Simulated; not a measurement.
In the unnamed program at the r²SCAN level (PAW), PtS₂ in the CdI2 type structure (P-3m1) relaxes to a = 3.548 Å, c = 5.615 Å. Pt has 6 nearest neighbours from 2.39 Å (octahedral); S has 3 nearest neighbours from 2.39 Å (trigonal pyramidal). Its formation energy from the elements is -0.45 eV/atom, with no fitted shifts.

It is gapped at this level: 1.23 eV (indirect).

Measured, for comparison: gap (eV) 0.70 [bulk, cited; temperature not stated; as given in Two-dimensional noble-metal chalcogenides and phosphochalcogenides, Angew. Chem. Int. Ed. (2020), anie201914886, PMC7463173] against 1.23 (no spin–orbit coupling); a (Å) 3.542 [temperature not stated; as given in Torbjörn Björkman, The Journal of Chemical Physics (2014), arXiv:1406.2436] against 3.548; c (Å) 5.036 [temperature not stated; as given in Torbjörn Björkman, The Journal of Chemical Physics (2014), arXiv:1406.2436] against 5.615. The calculation is for a static lattice.

Symmetry was held in the r²SCAN relaxation. The run is not spin-polarised. A crystal of weakly bound layers computed without a dispersion correction: the cell and the soft elastic constants depend strongly on that. The references are the lowest solids computed at this level, not always the standard phases. Scalar-relativistic: spin–orbit coupling is off unless named, which matters more the heavier the elements.

Potentials: the earlier of the program's two PAW sets. The files were generated under PBE; for other functionals the program regenerates the frozen cores, and for LDA and PBEsol the local potential too.
